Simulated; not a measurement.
Species: C2H3 (charge 0, doublet). SMILES: [CH]=C
Geometry: optimised at B3LYP-D3(BJ)/def2-TZVP.

Wanted: enthalpy of formation at 298 K, in kcal/mol. Terms: dispersion terms only where a functional's name holds one; six Cartesian d functions in 6-31G* and its kin unless marked 5d; open shells spin-unrestricted; no spin-orbit coupling; non-relativistic. Ab initio and DFT rows: single points at B3LYP-D3(BJ) geometries, with unscaled harmonic terms from B3LYP/6-31G* at its own minima, enthalpies of formation by atomisation with measured atoms.

```json
[
 {"species": "[CH]=C (C2H3)", "coefficient": "+1", "E at B3LYP/6-31G*, Eh": "-77.90106", "E at PBE0/def2-TZVPD, Eh": "-77.82999", "H(298 K) - E, kcal/mol": "25.58"},
 {"species": "C atom", "coefficient": "-2", "E at B3LYP/6-31G*, Eh": "-37.84628", "E at PBE0/def2-TZVPD, Eh": "-37.80543", "H(298 K) - E, kcal/mol": "-"},
 {"species": "H atom", "coefficient": "-3", "E at B3LYP/6-31G*, Eh": "-0.50027", "E at PBE0/def2-TZVPD, Eh": "-0.50104", "H(298 K) - E, kcal/mol": "-"}
]
```

The atoms take no thermal term, since their enthalpies of formation at 0 K are used: the result is the sum of coefficient times E, plus the molecule's thermal term, plus number times (enthalpy of formation minus H(298) - H(0)) over the atoms. Measured values of the atoms (G2/97 table in ASE), kcal/mol:

```csv
atom,number,enthalpy of formation of the gas at 0 K,H(298) - H(0) of the element's standard state
C,2,169.98,0.25
H,3,51.63,1.01
```

Measured values: G2/97 table in ASE (Curtiss et al.); they hold spin-orbit and core effects, anharmonicity.  Value to compare with, the measured value: 71.6 kcal/mol. 1 Eh = 627.5095 kcal/mol.

**Question.** Compute it at each level from the table, and compare with the measured value.

**Answer.** 
- B3LYP/6-31G*: the sum of coefficient times E is -0.70769 Eh, or -444.08 kcal/mol; the thermal terms add 25.58; the atoms' measured terms add 491.32. Result: 72.8 kcal/mol. Its error against the measured value is 1.2 kcal/mol.
- PBE0/def2-TZVPD: the sum of coefficient times E is -0.71601 Eh, or -449.30 kcal/mol; the thermal terms add 25.58; the atoms' measured terms add 491.32. Result: 67.6 kcal/mol. Its error against the measured value is -4.0 kcal/mol.
